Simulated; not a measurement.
**CHOSi (quartet): trial inputs and their diagnosis**

2 inputs are run for CHOSi (quartet) as typed; the log has to tell whether the result can be used and what must change.

Program: an electronic-structure code, Gaussian basis. Level of theory: the settings change from run to run. These are calculated values, not measurements.

21 further runs of the same task are left out: 10 that didn't finish, 11 set aside as unsound or not needed. Runs told in other sessions of the task aren't counted.

### Step 1. The geometry

The geometry is a PBE0/def2-TZVP stationary point (not a proven minimum).

4 atoms, charge 0, spin multiplicity 4.

Atoms are counted from 1 here; the program's logs count them from 0.

Bond lengths: C1–O2 1.286 Å, C1–H4 1.089 Å, O2–Si3 1.707 Å. Angles: O2–C1–H4 123.9°, C1–O2–Si3 134.6°.

### Step 2. Input 1

in.yaml

```yaml
crystal:
  periodic: [false, false, false]
  atoms:
    - {symbol: C, position_ang: [0.000000, -0.310298, 1.646633]}
    - {symbol: O, position_ang: [0.000000, 0.351816, 0.544141]}
    - {symbol: Si, position_ang: [0.000000, -0.073198, -1.108628]}
    - {symbol: H, position_ang: [0.000000, 0.152652, 2.632314]}
basis:
  gaussian: {orbitals: cc-pVDZ}
magnetization: {spin_polarized: false, initial_magnetization: 3}
correlation: {method: caspt2, electrons: all}
scf: {lower_state_search: off}
```

Run with:

```console
$ dft run in.yaml --threads 1 --pin off --events-out ev --progress --plain --max-ram 2393MiB
```

Standard output:

```text
Error: YAML parse error: error: line 11 column 23: unknown variant `caspt2`, expected one of mp2, rpa, ccsd, ccsd_t, bccd, bccd_t, ccsdt, ccsdt_q, ccsdt_q_b, ccsdtq, fci, sc_nevpt2, fic_nevpt4_sd, fic_mrcisd_q, fic_mrcisd_q_relaxed
  --> <input>:11:23
   |
 9 |   gaussian: {orbitals: cc-pVDZ}
10 | magnetization: {spin_polarized: false, initial_magnetization: 3}
11 | correlation: {method: caspt2, electrons: all}
   |                       ^ unknown variant `caspt2`, expected one of mp2, rpa, ccsd, ccsd_t, bccd, bccd_t, ccsdt, ccsdt_q, ccsdt_q_b, ccsdtq, fci, sc_nevpt2, fic_nevpt4_sd, fic_mrcisd_q, fic_mrcisd_q_relaxed
12 | scf: {lower_state_search: off}
   |
```

Wall time 0.03 s (1 thread of Arm Neoverse V1, shared host).

**Diagnosis.** The run was refused. The method's name isn't one that the program knows. Fix: name one from the list in the message.

### Step 3. Input 2

in.yaml

```yaml
crystal:
  periodic: [false, false, false]
  atoms:
    - {symbol: C, position_ang: [0.000000, -0.310298, 1.646633]}
    - {symbol: O, position_ang: [0.000000, 0.351816, 0.544141]}
    - {symbol: Si, position_ang: [0.000000, -0.073198, -1.108628]}
    - {symbol: H, position_ang: [0.000000, 0.152652, 2.632314]}
basis:
  gaussian: {orbitals: cc-pVDZ}
magnetization: {spin_polarized: false, initial_magnetization: 3}
correlation: {method: fic_mrcisd_q, electrons: all, active_space: {window: {electrons: 5, orbitals: 5}, states: [{multiplicity: 4, irrep: Sigma, weights: [1]}]}}
accuracy: high
```

Same command.

Standard output:

```text
Functional definition: HF
  name "HF"
  cite "Fock, Z. Phys. 61, 126 (1930) doi:10.1007/BF01340294"
  parent pbe
  exchange = exact_x
  correlation = 0
the irreps are read with x along [0.000, 1.000, 0.000], y along [0.000, 0.000, 1.000] and z along [1.000, 0.000, 0.000] of the geometry given
1070 factors; integrals over basis functions are off by at most 3.5e-9 eV
mean field evaluation 1: about -10940.1292 eV, gradient 1.9e1 eV
mean field evaluation 2: about -10940.1378 eV, gradient 1.9e1 eV
mean field evaluation 4: about -10941.7516 eV, gradient 5.0e0 eV
mean field evaluation 8: about -10941.8990 eV, gradient 3.3e-1 eV
mean field evaluation 16: about -10941.8996 eV, gradient 3.0e-8 eV
mean field evaluation 32: about -10940.7685 eV, gradient 3.7e0 eV
mean field evaluation 64: about -10941.2347 eV, gradient 8.4e0 eV
mean field -10941.89961496 eV, -402.1073941639 hartree, gradient 6.4e-8 eV, S^2 3.750000; 7 other end points of the search recorded, 0 dependent functions left out
reference -10941.89961496 eV, -402.1073941639 hartree; 16, 13 occupied and 35, 38 virtual orbitals, 1070 factors
Error: the irrep Sigma is not accepted for these orbitals, which take A', A'', or 1 to 2
```

Run time: 2.2 s. Hardware: 1 thread of Arm Neoverse V1, shared host.

What is wrong: The run stopped with an error. The symmetry label isn't among those of the (sub)group in which the program labels its orbitals. Cure: name an irrep that the log lists.

### Step 4. How the runs ended

| input | level | ended | cause | time |
| --- | --- | --- | --- | --- |
| 1 | 'caspt2'/cc-pVDZ | refused | the method's name isn't one that the program knows | 0.03 s |
| 2 | MRCISD+Q(5,5)/cc-pVDZ | stopped by an error | the symmetry label isn't among those of the (sub)group in which the program labels its orbitals | 2.2 s |

1 refused, 1 stopped by an error.
